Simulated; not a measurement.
In plane-wave PAW r²SCAN, CdS in the zinc blende structure (F-43m) relaxes to a = 5.878 Å. S has 4 nearest neighbours from 2.55 Å (tetrahedral); Cd has 4 nearest neighbours from 2.55 Å (tetrahedral). Against the elements it lies at -0.81 eV/atom, with no fitted shifts.

The Kohn–Sham gap is 1.54 eV (direct). The valence maximum lies at Γ and the conduction minimum at Γ. The screened hybrid HSE06 puts the gap at 2.11 eV. Gap from r²SCAN with spin–orbit coupling: 1.53 eV. Electrons at the band edge weigh 0.15 mₑ (isotropic).

The bulk modulus is 60.5 GPa. Bader charges are S -0.94, Cd +0.94 e.

Measured, for comparison: gap (eV) 2.48 [0 K or low temperature; 4 K; as given in arXiv:1206.3780] against 1.54 (1.53 with spin–orbit coupling); HSE06 2.11; a (Å) 5.832 [room temperature; as given in arXiv:1206.3780] against 5.878. The calculation is for a static lattice.

The r²SCAN relaxation kept the symmetry of its start. The references are the lowest solids computed at this level, not always the standard phases. Scalar-relativistic: spin–orbit coupling is off unless named, which matters more the heavier the elements.

Potentials: the later of the program's two PAW sets.
